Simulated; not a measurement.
In PBE in a plane-wave PAW code, TiAl in the L1₀ or tetragonal B2 structure (P4/mmm) relaxes to a = 2.822 Å, c = 4.077 Å. Ti has 12 nearest neighbours from 2.82 Å (cuboctahedral); Al has 12 nearest neighbours from 2.82 Å (cuboctahedral). Its formation energy from the elements is -0.40 eV/atom, with no fitted shifts.

Electronic character: metallic (no gap).

The bulk modulus is 114 GPa.

Measured, for comparison: c (Å) 4.077 [temperature not stated; as given in Rajendra R. Zope, Y. Mishin, Physical review. B, Condensed matter (2003), arXiv:cond-mat/0306298] against 4.077; ΔH_f (eV/atom) -0.38 [temperature not stated; as given in Rajendra R. Zope, Y. Mishin, Physical review. B, Condensed matter (2003), arXiv:cond-mat/0306298] against -0.40. The calculation is for a static lattice.

The PBE relaxation kept the symmetry of its start. No spin polarisation was allowed. Axis ratios of metals converge slowly with the k-mesh, so a and c are less sure than the volume. The references are the lowest solids computed at this level, not always the standard phases.

Potentials: the earlier of the program's two PAW sets.
